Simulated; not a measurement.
# SiNH₃ (triplet): B3LYP, BHLYP, wB97M-V over a scan of the distance N1–H4 along a hydrogen transfer, cc-pVDZ, part 2 of 3

Gaussian basis; cc-pVDZ, all electrons in the functionals. The steps go on from the part before.

## Step 15: BHLYP, 1.170 Å

The input, in.yaml:

```yaml
crystal:
  periodic: [false, false, false]
  atoms:
    - {symbol: N, position_ang: [-1.768977, -0.012635, -0.019666]}
    - {symbol: H, position_ang: [-2.066257, 0.955198, -0.019665]}
    - {symbol: H, position_ang: [-2.066256, -0.414934, 0.860594]}
    - {symbol: H, position_ang: [-0.598977, -0.012635, -0.019666]}
    - {symbol: Si, position_ang: [1.052023, -0.012634, -0.019666]}
basis:
  gaussian: {orbitals: cc-pVDZ}
magnetization: {spin_polarized: true, initial_magnetization: 2}
hamiltonian: {xc: {name: BHLYP}}
```

Launch:

```
> dft run in.yaml --threads 1 --pin off --events-out ev --progress --plain --max-ram 2393MiB
```

The log of the run (excerpt; [...] marks lines left out):

```text
Functional definition: BHLYP
  name "BHLYP"
  cite "Becke, J. Chem. Phys. 98, 1372 (1993) doi:10.1063/1.464304"
  cite "Becke, Phys. Rev. A 38, 3098 (1988) doi:10.1103/PhysRevA.38.3098"
  cite "Lee, Yang & Parr, Phys. Rev. B 37, 785 (1988) doi:10.1103/PhysRevB.37.785"
[...]
451 factors; integrals over basis functions are off by at most 1.1e-3 eV
[...]
mean field -9411.21151883 eV, -345.8556441688 hartree, gradient 8.8e-6 eV, S^2 2.007671; 3 other end points of the search recorded, 0 dependent functions left out
reference -9411.21164278 eV, -345.8556487239 hartree; 13, 11 occupied and 34, 36 virtual orbitals, 451 factors
Total energy: -9411.21164278 eV, -345.8556487239 hartree
```

Wall time 2.6 s (1 thread of Arm Neoverse V1, shared host).

From the report: ⟨S²⟩ of the determinant 2.008 (pure triplet: 2.00).

From 1.012 Å: +0.575 eV.

## Step 16: BHLYP, 1.223 Å

The input, in.yaml:

```yaml
crystal:
  periodic: [false, false, false]
  atoms:
    - {symbol: N, position_ang: [-1.770161, -0.012635, -0.019666]}
    - {symbol: H, position_ang: [-2.067441, 0.955198, -0.019665]}
    - {symbol: H, position_ang: [-2.067440, -0.414934, 0.860594]}
    - {symbol: H, position_ang: [-0.547161, -0.012635, -0.019666]}
    - {symbol: Si, position_ang: [1.050839, -0.012634, -0.019666]}
basis:
  gaussian: {orbitals: cc-pVDZ}
magnetization: {spin_polarized: true, initial_magnetization: 2}
hamiltonian: {xc: {name: BHLYP}}
```

Launched as before.

The log of the run (excerpt; [...] marks lines left out):

```text
Functional definition: BHLYP
  name "BHLYP"
  cite "Becke, J. Chem. Phys. 98, 1372 (1993) doi:10.1063/1.464304"
  cite "Becke, Phys. Rev. A 38, 3098 (1988) doi:10.1103/PhysRevA.38.3098"
  cite "Lee, Yang & Parr, Phys. Rev. B 37, 785 (1988) doi:10.1103/PhysRevB.37.785"
[...]
451 factors; integrals over basis functions are off by at most 1.1e-3 eV
[...]
mean field -9410.88801809 eV, -345.8437557358 hartree, gradient 7.6e-6 eV, S^2 2.009780; 3 other end points of the search recorded, 0 dependent functions left out
reference -9410.88814170 eV, -345.8437602783 hartree; 13, 11 occupied and 34, 36 virtual orbitals, 451 factors
Total energy: -9410.88814170 eV, -345.8437602783 hartree
```

Wall time 3.1 s (1 thread of Arm Neoverse V1, shared host).

From the report: ⟨S²⟩ of the determinant 2.010 (pure triplet: 2.00).

From 1.012 Å: +0.898 eV.

## Step 17: BHLYP, 1.276 Å

The input, in.yaml:

```yaml
crystal:
  periodic: [false, false, false]
  atoms:
    - {symbol: N, position_ang: [-1.771345, -0.012635, -0.019666]}
    - {symbol: H, position_ang: [-2.068625, 0.955198, -0.019665]}
    - {symbol: H, position_ang: [-2.068624, -0.414934, 0.860594]}
    - {symbol: H, position_ang: [-0.495345, -0.012635, -0.019666]}
    - {symbol: Si, position_ang: [1.049655, -0.012634, -0.019666]}
basis:
  gaussian: {orbitals: cc-pVDZ}
magnetization: {spin_polarized: true, initial_magnetization: 2}
hamiltonian: {xc: {name: BHLYP}}
```

The command is unchanged.

The log of the run (excerpt; [...] marks lines left out):

```text
Functional definition: BHLYP
  name "BHLYP"
  cite "Becke, J. Chem. Phys. 98, 1372 (1993) doi:10.1063/1.464304"
  cite "Becke, Phys. Rev. A 38, 3098 (1988) doi:10.1103/PhysRevA.38.3098"
  cite "Lee, Yang & Parr, Phys. Rev. B 37, 785 (1988) doi:10.1103/PhysRevB.37.785"
[...]
451 factors; integrals over basis functions are off by at most 1.2e-3 eV
[...]
mean field -9410.54300927 eV, -345.8310768955 hartree, gradient 7.0e-6 eV, S^2 2.031970; 3 other end points of the search recorded, 0 dependent functions left out
reference -9410.54314095 eV, -345.8310817347 hartree; 13, 11 occupied and 34, 36 virtual orbitals, 451 factors
Total energy: -9410.54314095 eV, -345.8310817347 hartree
```

It took 5 s on 1 thread of Arm Neoverse V1, shared host.

From the report: ⟨S²⟩ of the determinant 2.032 (pure triplet: 2.00).

From 1.012 Å: +1.243 eV.

## Step 18: BHLYP, 1.328 Å

The input, in.yaml:

```yaml
crystal:
  periodic: [false, false, false]
  atoms:
    - {symbol: N, position_ang: [-1.772507, -0.012635, -0.019666]}
    - {symbol: H, position_ang: [-2.069787, 0.955198, -0.019665]}
    - {symbol: H, position_ang: [-2.069786, -0.414934, 0.860594]}
    - {symbol: H, position_ang: [-0.444507, -0.012635, -0.019666]}
    - {symbol: Si, position_ang: [1.048493, -0.012634, -0.019666]}
basis:
  gaussian: {orbitals: cc-pVDZ}
magnetization: {spin_polarized: true, initial_magnetization: 2}
hamiltonian: {xc: {name: BHLYP}}
```

Launched as before.

The log of the run (excerpt; [...] marks lines left out):

```text
Functional definition: BHLYP
  name "BHLYP"
  cite "Becke, J. Chem. Phys. 98, 1372 (1993) doi:10.1063/1.464304"
  cite "Becke, Phys. Rev. A 38, 3098 (1988) doi:10.1103/PhysRevA.38.3098"
  cite "Lee, Yang & Parr, Phys. Rev. B 37, 785 (1988) doi:10.1103/PhysRevB.37.785"
[...]
452 factors; integrals over basis functions are off by at most 1.4e-3 eV
[...]
mean field -9410.33443087 eV, -345.8234117806 hartree, gradient 2.2e-6 eV, S^2 2.028401; 3 other end points of the search recorded, 0 dependent functions left out
reference -9410.33456309 eV, -345.8234166398 hartree; 13, 11 occupied and 34, 36 virtual orbitals, 452 factors
Total energy: -9410.33456309 eV, -345.8234166398 hartree
```

It took 2.7 s on 1 thread of Arm Neoverse V1, shared host.

From the report: ⟨S²⟩ of the determinant 2.028 (pure triplet: 2.00).

From 1.012 Å: +1.452 eV.

## Step 19: BHLYP, 1.381 Å

The input, in.yaml:

```yaml
crystal:
  periodic: [false, false, false]
  atoms:
    - {symbol: N, position_ang: [-1.773691, -0.012635, -0.019666]}
    - {symbol: H, position_ang: [-2.070971, 0.955198, -0.019665]}
    - {symbol: H, position_ang: [-2.070970, -0.414934, 0.860594]}
    - {symbol: H, position_ang: [-0.392691, -0.012635, -0.019666]}
    - {symbol: Si, position_ang: [1.047309, -0.012634, -0.019666]}
basis:
  gaussian: {orbitals: cc-pVDZ}
magnetization: {spin_polarized: true, initial_magnetization: 2}
hamiltonian: {xc: {name: BHLYP}}
```

The command is unchanged.

The log of the run (excerpt; [...] marks lines left out):

```text
Functional definition: BHLYP
  name "BHLYP"
  cite "Becke, J. Chem. Phys. 98, 1372 (1993) doi:10.1063/1.464304"
  cite "Becke, Phys. Rev. A 38, 3098 (1988) doi:10.1103/PhysRevA.38.3098"
  cite "Lee, Yang & Parr, Phys. Rev. B 37, 785 (1988) doi:10.1103/PhysRevB.37.785"
[...]
453 factors; integrals over basis functions are off by at most 1.1e-3 eV
[...]
mean field -9410.13299823 eV, -345.8160092676 hartree, gradient 7.5e-6 eV, S^2 2.027355; 3 other end points of the search recorded, 0 dependent functions left out
reference -9410.13313104 eV, -345.8160141485 hartree; 13, 11 occupied and 34, 36 virtual orbitals, 453 factors
Total energy: -9410.13313104 eV, -345.8160141485 hartree
```

Run time: 2.7 s. Hardware: 1 thread of Arm Neoverse V1, shared host.

From the report: ⟨S²⟩ of the determinant 2.027 (pure triplet: 2.00).

From 1.012 Å: +1.653 eV.

## Step 20: wB97M-V, 0.942 Å

The input, in.yaml:

```yaml
crystal:
  periodic: [false, false, false]
  atoms:
    - {symbol: N, position_ang: [-1.763883, -0.012635, -0.019666]}
    - {symbol: H, position_ang: [-2.061163, 0.955198, -0.019665]}
    - {symbol: H, position_ang: [-2.061162, -0.414934, 0.860594]}
    - {symbol: H, position_ang: [-0.821883, -0.012635, -0.019666]}
    - {symbol: Si, position_ang: [1.057117, -0.012634, -0.019666]}
basis:
  gaussian: {orbitals: cc-pVDZ}
magnetization: {spin_polarized: true, initial_magnetization: 2}
hamiltonian: {xc: {name: wB97M-V}}
output: {forces: true, orbitals: {seedname: orbitals}}
```

Same command.

The log of the run:

```text
Functional definition: wB97M-V
  name "wB97M-V"
  cite "Mardirossian & Head-Gordon, J. Chem. Phys. 144, 214110 (2016) doi:10.1063/1.4952647"
  cite "Becke, J. Chem. Phys. 107, 8554 (1997) doi:10.1063/1.475007"
  cite "Vydrov & Van Voorhis, J. Chem. Phys. 133, 244103 (2010) doi:10.1063/1.3521275"
  # Of w^i u^j: cxij and so on, Table III.
  parameter omega = 0.3/bohr
  parameter cx = 0.15
  parameter cx01 = 1.007
  parameter cx10 = 0.259
  parameter css00 = 0.443
  parameter css04 = -1.437
  parameter css10 = -4.535
  parameter css20 = -3.390
  parameter css43 = 4.278
  parameter cos00 = 1.000
  parameter cos10 = 1.358
  parameter cos20 = 2.924
  parameter cos21 = -8.812
  parameter cos60 = -1.390
  parameter cos61 = 9.142
  parameter b = 6.0
  parameter c = 0.01
  gx(w, u) = 1 - cx + cx01*u + cx10*w
  gss(w, u) = css00 + css04*u^4 + css10*w + css20*w^2 + css43*w^4*u^3
  gos(w, u) = cos00 + cos10*w + (cos20 + cos21*u)*w^2 + (cos60 + cos61*u)*w^6
  exchange = spin_sum(e_x_unif_sr(omega)*gx(b97_w, b97_u_x)) + cx*exact_x_sr(omega) + exact_x_lr(omega)
  correlation = spin_sum(e_c_pw_mod_same_spin*gss(b97_w, b97_u_same))
      + integral(e_c_pw_mod_opposite_spin*gos(b97_w_opposite, b97_u_opposite)) + vv10(b, c)
449 factors; integrals over basis functions are off by at most 1.1e-3 eV
153 factors; integrals over basis functions are off by at most 1.6e-5 eV
mean field evaluation 1: about -9406.6997 eV, gradient 3.1e1 eV
mean field evaluation 2: about -9406.7054 eV, gradient 3.1e1 eV
mean field evaluation 4: about -9410.7084 eV, gradient 3.5e-1 eV
mean field evaluation 8: about -9410.7703 eV, gradient 5.2e-2 eV
mean field evaluation 16: about -9410.8501 eV, gradient 8.3e-1 eV
mean field evaluation 32: about -9410.8669 eV, gradient 2.1e0 eV
mean field -9411.11904440 eV, -345.8522457961 hartree, gradient 8.3e-6 eV, S^2 2.001745; 3 other end points of the search recorded, 0 dependent functions left out
the calculation of the forces begins
reference -9411.11907502 eV, -345.8522469212 hartree; 13, 11 occupied and 34, 36 virtual orbitals, 449 factors
Total energy: -9411.11907502 eV, -345.8522469212 hartree
Atom 0 at    -1.763883    -0.012635    -0.019666 Å, force    -4.753961    -0.239386    -0.372603 eV/Å
Atom 1 at    -2.061163     0.955198    -0.019665 Å, force    -0.018542     0.354040     0.059038 eV/Å
Atom 2 at    -2.061162    -0.414934     0.860594 Å, force    -0.018542    -0.093467     0.346545 eV/Å
Atom 3 at    -0.821883    -0.012635    -0.019666 Å, force     3.695133    -0.067454    -0.104995 eV/Å
Atom 4 at     1.057117    -0.012634    -0.019666 Å, force     1.095911     0.046267     0.072014 eV/Å
Dipole moment:    -0.099764     0.164266     0.255682 e Å
```

It took 12 s on 1 thread of Arm Neoverse V1, shared host.

From the report: ⟨S²⟩ of the determinant 2.002 (pure triplet: 2.00).

## Step 21: wB97M-V, 1.012 Å

The input, in.yaml:

```yaml
crystal:
  periodic: [false, false, false]
  atoms:
    - {symbol: N, position_ang: [-1.765457, -0.012635, -0.019666]}
    - {symbol: H, position_ang: [-2.062737, 0.955198, -0.019665]}
    - {symbol: H, position_ang: [-2.062737, -0.414934, 0.860594]}
    - {symbol: H, position_ang: [-0.752997, -0.012635, -0.019666]}
    - {symbol: Si, position_ang: [1.055543, -0.012634, -0.019666]}
basis:
  gaussian: {orbitals: cc-pVDZ}
magnetization: {spin_polarized: true, initial_magnetization: 2}
hamiltonian: {xc: {name: wB97M-V}}
output: {forces: true, orbitals: {seedname: orbitals}}
```

Same command.

The log of the run:

```text
Functional definition: wB97M-V
  name "wB97M-V"
  cite "Mardirossian & Head-Gordon, J. Chem. Phys. 144, 214110 (2016) doi:10.1063/1.4952647"
  cite "Becke, J. Chem. Phys. 107, 8554 (1997) doi:10.1063/1.475007"
  cite "Vydrov & Van Voorhis, J. Chem. Phys. 133, 244103 (2010) doi:10.1063/1.3521275"
  # Of w^i u^j: cxij and so on, Table III.
  parameter omega = 0.3/bohr
  parameter cx = 0.15
  parameter cx01 = 1.007
  parameter cx10 = 0.259
  parameter css00 = 0.443
  parameter css04 = -1.437
  parameter css10 = -4.535
  parameter css20 = -3.390
  parameter css43 = 4.278
  parameter cos00 = 1.000
  parameter cos10 = 1.358
  parameter cos20 = 2.924
  parameter cos21 = -8.812
  parameter cos60 = -1.390
  parameter cos61 = 9.142
  parameter b = 6.0
  parameter c = 0.01
  gx(w, u) = 1 - cx + cx01*u + cx10*w
  gss(w, u) = css00 + css04*u^4 + css10*w + css20*w^2 + css43*w^4*u^3
  gos(w, u) = cos00 + cos10*w + (cos20 + cos21*u)*w^2 + (cos60 + cos61*u)*w^6
  exchange = spin_sum(e_x_unif_sr(omega)*gx(b97_w, b97_u_x)) + cx*exact_x_sr(omega) + exact_x_lr(omega)
  correlation = spin_sum(e_c_pw_mod_same_spin*gss(b97_w, b97_u_same))
      + integral(e_c_pw_mod_opposite_spin*gos(b97_w_opposite, b97_u_opposite)) + vv10(b, c)
449 factors; integrals over basis functions are off by at most 1.3e-3 eV
153 factors; integrals over basis functions are off by at most 1.6e-5 eV
mean field evaluation 1: about -9406.8219 eV, gradient 3.0e1 eV
mean field evaluation 2: about -9406.2557 eV, gradient 3.2e1 eV
mean field evaluation 4: about -9410.8055 eV, gradient 3.8e-1 eV
mean field evaluation 8: about -9410.8656 eV, gradient 7.5e-2 eV
mean field evaluation 16: about -9411.1613 eV, gradient 2.5e0 eV
mean field -9411.22046388 eV, -345.8559728932 hartree, gradient 1.7e-5 eV, S^2 2.002153; 3 other end points of the search recorded, 0 dependent functions left out
the calculation of the forces begins
reference -9411.22049447 eV, -345.8559740174 hartree; 13, 11 occupied and 34, 36 virtual orbitals, 449 factors
Total energy: -9411.22049447 eV, -345.8559740174 hartree
Atom 0 at    -1.765457    -0.012635    -0.019666 Å, force    -0.963802    -0.356374    -0.554699 eV/Å
Atom 1 at    -2.062737     0.955198    -0.019665 Å, force     0.076057     0.416587     0.079914 eV/Å
Atom 2 at    -2.062737    -0.414934     0.860594 Å, force     0.076058    -0.100480     0.412110 eV/Å
Atom 3 at    -0.752997    -0.012635    -0.019666 Å, force    -0.519960    -0.012935    -0.020134 eV/Å
Atom 4 at     1.055543    -0.012634    -0.019666 Å, force     1.331648     0.053202     0.082809 eV/Å
Dipole moment:    -0.133875     0.164296     0.255729 e Å
```

Run time: 11 s. Hardware: 1 thread of Arm Neoverse V1, shared host.

From the report: ⟨S²⟩ of the determinant 2.002 (pure triplet: 2.00).

## Step 22: wB97M-V, 1.065 Å

The input, in.yaml:

```yaml
crystal:
  periodic: [false, false, false]
  atoms:
    - {symbol: N, position_ang: [-1.766631, -0.012635, -0.019666]}
    - {symbol: H, position_ang: [-2.063911, 0.955198, -0.019665]}
    - {symbol: H, position_ang: [-2.063910, -0.414934, 0.860594]}
    - {symbol: H, position_ang: [-0.701631, -0.012635, -0.019666]}
    - {symbol: Si, position_ang: [1.054369, -0.012634, -0.019666]}
basis:
  gaussian: {orbitals: cc-pVDZ}
magnetization: {spin_polarized: true, initial_magnetization: 2}
hamiltonian: {xc: {name: wB97M-V}}
output: {orbitals: {seedname: orbitals}}
```

Same command.

The log of the run (excerpt; [...] marks lines left out):

```text
Functional definition: wB97M-V
  name "wB97M-V"
  cite "Mardirossian & Head-Gordon, J. Chem. Phys. 144, 214110 (2016) doi:10.1063/1.4952647"
  cite "Becke, J. Chem. Phys. 107, 8554 (1997) doi:10.1063/1.475007"
  cite "Vydrov & Van Voorhis, J. Chem. Phys. 133, 244103 (2010) doi:10.1063/1.3521275"
  # Of w^i u^j: cxij and so on, Table III.
[...]
  gx(w, u) = 1 - cx + cx01*u + cx10*w
[...]
450 factors; integrals over basis functions are off by at most 1.2e-3 eV
153 factors; integrals over basis functions are off by at most 1.1e-5 eV
[...]
mean field -9411.13325325 eV, -345.8527679616 hartree, gradient 1.9e-5 eV, S^2 2.002652; 3 other end points of the search recorded, 0 dependent functions left out
reference -9411.13328382 eV, -345.8527690852 hartree; 13, 11 occupied and 34, 36 virtual orbitals, 450 factors
Total energy: -9411.13328382 eV, -345.8527690852 hartree
```

Run time: 9.5 s. Hardware: 1 thread of Arm Neoverse V1, shared host.

From the report: ⟨S²⟩ of the determinant 2.003 (pure triplet: 2.00).

From 1.012 Å: +0.087 eV.

## Step 23: wB97M-V, 1.118 Å

The input, in.yaml:

```yaml
crystal:
  periodic: [false, false, false]
  atoms:
    - {symbol: N, position_ang: [-1.767815, -0.012635, -0.019666]}
    - {symbol: H, position_ang: [-2.065095, 0.955198, -0.019665]}
    - {symbol: H, position_ang: [-2.065094, -0.414934, 0.860594]}
    - {symbol: H, position_ang: [-0.649815, -0.012635, -0.019666]}
    - {symbol: Si, position_ang: [1.053185, -0.012634, -0.019666]}
basis:
  gaussian: {orbitals: cc-pVDZ}
magnetization: {spin_polarized: true, initial_magnetization: 2}
hamiltonian: {xc: {name: wB97M-V}}
output: {orbitals: {seedname: orbitals}}
```

The command is unchanged.

The log of the run (excerpt; [...] marks lines left out):

```text
Functional definition: wB97M-V
  name "wB97M-V"
  cite "Mardirossian & Head-Gordon, J. Chem. Phys. 144, 214110 (2016) doi:10.1063/1.4952647"
  cite "Becke, J. Chem. Phys. 107, 8554 (1997) doi:10.1063/1.475007"
  cite "Vydrov & Van Voorhis, J. Chem. Phys. 133, 244103 (2010) doi:10.1063/1.3521275"
  # Of w^i u^j: cxij and so on, Table III.
[...]
  gx(w, u) = 1 - cx + cx01*u + cx10*w
[...]
450 factors; integrals over basis functions are off by at most 1.2e-3 eV
153 factors; integrals over basis functions are off by at most 1.1e-5 eV
[...]
mean field -9410.94629983 eV, -345.8458975501 hartree, gradient 1.6e-5 eV, S^2 2.003468; 3 other end points of the search recorded, 0 dependent functions left out
reference -9410.94633038 eV, -345.8458986730 hartree; 13, 11 occupied and 34, 36 virtual orbitals, 450 factors
Total energy: -9410.94633038 eV, -345.8458986730 hartree
```

Run time: 12 s. Hardware: 1 thread of Arm Neoverse V1, shared host.

From the report: ⟨S²⟩ of the determinant 2.003 (pure triplet: 2.00).

From 1.012 Å: +0.274 eV.

## Step 24: wB97M-V, 1.170 Å

The input, in.yaml:

```yaml
crystal:
  periodic: [false, false, false]
  atoms:
    - {symbol: N, position_ang: [-1.768977, -0.012635, -0.019666]}
    - {symbol: H, position_ang: [-2.066257, 0.955198, -0.019665]}
    - {symbol: H, position_ang: [-2.066256, -0.414934, 0.860594]}
    - {symbol: H, position_ang: [-0.598977, -0.012635, -0.019666]}
    - {symbol: Si, position_ang: [1.052023, -0.012634, -0.019666]}
basis:
  gaussian: {orbitals: cc-pVDZ}
magnetization: {spin_polarized: true, initial_magnetization: 2}
hamiltonian: {xc: {name: wB97M-V}}
output: {forces: true, orbitals: {seedname: orbitals}}
```

The command is unchanged.

The log of the run:

```text
Functional definition: wB97M-V
  name "wB97M-V"
  cite "Mardirossian & Head-Gordon, J. Chem. Phys. 144, 214110 (2016) doi:10.1063/1.4952647"
  cite "Becke, J. Chem. Phys. 107, 8554 (1997) doi:10.1063/1.475007"
  cite "Vydrov & Van Voorhis, J. Chem. Phys. 133, 244103 (2010) doi:10.1063/1.3521275"
  # Of w^i u^j: cxij and so on, Table III.
  parameter omega = 0.3/bohr
  parameter cx = 0.15
  parameter cx01 = 1.007
  parameter cx10 = 0.259
  parameter css00 = 0.443
  parameter css04 = -1.437
  parameter css10 = -4.535
  parameter css20 = -3.390
  parameter css43 = 4.278
  parameter cos00 = 1.000
  parameter cos10 = 1.358
  parameter cos20 = 2.924
  parameter cos21 = -8.812
  parameter cos60 = -1.390
  parameter cos61 = 9.142
  parameter b = 6.0
  parameter c = 0.01
  gx(w, u) = 1 - cx + cx01*u + cx10*w
  gss(w, u) = css00 + css04*u^4 + css10*w + css20*w^2 + css43*w^4*u^3
  gos(w, u) = cos00 + cos10*w + (cos20 + cos21*u)*w^2 + (cos60 + cos61*u)*w^6
  exchange = spin_sum(e_x_unif_sr(omega)*gx(b97_w, b97_u_x)) + cx*exact_x_sr(omega) + exact_x_lr(omega)
  correlation = spin_sum(e_c_pw_mod_same_spin*gss(b97_w, b97_u_same))
      + integral(e_c_pw_mod_opposite_spin*gos(b97_w_opposite, b97_u_opposite)) + vv10(b, c)
451 factors; integrals over basis functions are off by at most 1.1e-3 eV
153 factors; integrals over basis functions are off by at most 1.1e-5 eV
mean field evaluation 1: about -9406.1537 eV, gradient 3.1e1 eV
mean field evaluation 2: about -9402.6122 eV, gradient 4.0e1 eV
mean field evaluation 4: about -9410.3799 eV, gradient 6.0e-1 eV
mean field evaluation 8: about -9410.4443 eV, gradient 1.4e-1 eV
mean field evaluation 16: about -9410.6649 eV, gradient 1.2e0 eV
mean field evaluation 32: about -9410.4826 eV, gradient 3.3e0 eV
mean field -9410.69191348 eV, -345.8365490243 hartree, gradient 6.2e-6 eV, S^2 2.004809; 3 other end points of the search recorded, 0 dependent functions left out
the calculation of the forces begins
reference -9410.69194402 eV, -345.8365501467 hartree; 13, 11 occupied and 34, 36 virtual orbitals, 451 factors
Total energy: -9410.69194402 eV, -345.8365501467 hartree
Atom 0 at    -1.768977    -0.012635    -0.019666 Å, force     2.812172    -0.576345    -0.897089 eV/Å
Atom 1 at    -2.066257     0.955198    -0.019665 Å, force     0.253350     0.571960     0.135040 eV/Å
Atom 2 at    -2.066256    -0.414934     0.860594 Å, force     0.253351    -0.114925     0.576338 eV/Å
Atom 3 at    -0.598977    -0.012635    -0.019666 Å, force    -5.441035     0.034785     0.054147 eV/Å
Atom 4 at     1.052023    -0.012634    -0.019666 Å, force     2.122162     0.084526     0.131564 eV/Å
Dipole moment:    -0.221061     0.163266     0.254126 e Å
```

Wall time 14 s (1 thread of Arm Neoverse V1, shared host).

From the report: ⟨S²⟩ of the determinant 2.005 (pure triplet: 2.00).

From 1.012 Å: +0.529 eV.

(Part 2 of 3 ends here.)
